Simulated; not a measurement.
Lattice constant a (Å) along a series of related solids, from PBE0 (plane waves, PAW); Hartree–Fock (PAW).

```json
[
 {"solid": "bcc Li", "PBE0": "3.464", "Hartree–Fock": "3.687", "measured": "3.449"},
 {"solid": "bcc Na", "PBE0": "4.226", "Hartree–Fock": "4.510", "measured": "4.214"},
 {"solid": "bcc K", "PBE0": "5.336", "Hartree–Fock": "5.791", "measured": "5.212"},
 {"solid": "bcc Rb", "PBE0": "5.734", "Hartree–Fock": "6.280", "measured": "5.576"}
]
```

Hartree–Fock less measured, from the printed values: bcc Li +6.90 %, bcc Na +7.02 %, bcc K +11.1 %, bcc Rb +12.6 %.

A member of the series is missing where a level wasn't run or failed, where a doubt is noted on the run or the magnetic state, for phases of high temperature or layered ones, and where values are held back for tests.

Caveats: the Hartree–Fock cells are over a tenth larger in volume than the measured ones for all four metals. Every cell was held bcc, and Hartree–Fock leaves out electron correlation, which adds to the binding of these metals. The program's density-functional and Hartree–Fock values are scalar-relativistic unless marked +SOC, with PAW data made under PBE.

Measured values are for low temperature or corrected to a static lattice. References as tabulated in Csonka et al. (2009), arXiv:0903.4037; Mejia-Rodriguez and Trickey (2018), arXiv:1807.09216.
